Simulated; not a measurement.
Si₂Mo (MoSi2 or CaC2 type, I4/mmm), the unnamed program at the PBE level (PAW), all energies at zero smearing, with the estimated change up to a 700 eV cutoff added, with one set of potentials and settings (totals compare only within such a set). Cell of 3 atoms (2 Si, 1 Mo): -6229.163 eV.

| element | reference phase | E (eV/atom) |
|---|---|---|
| Si | Fd-3m, 2 atoms in the cell | -635.8114 |
| Mo | Im-3m, 1 atoms in the cell | -4956.0557 |

Formation energy per atom, worked out: (-6229.163 − 2×(-635.8114) − 1×(-4956.0557))/3 = -0.495 eV/atom (-48 kJ per mol of atoms), at 0 K, without zero-point energy or fitted corrections.

Measured, for comparison: ΔH_f (eV/atom) -0.50 [room temperature; 298 K; as given in Amanda Wang, Ryan Kingsbury, Matthew McDermott et al., Scientific Reports (2021), doi:10.1038/s41598-021-94550-5] against -0.49. The calculation is for a static lattice.

The cell was relaxed with PBE under the symmetry of its start. The run is not spin-polarised. The references are the lowest solids computed at this level, not always the standard phases.

Potentials: the earlier of the program's two PAW sets.
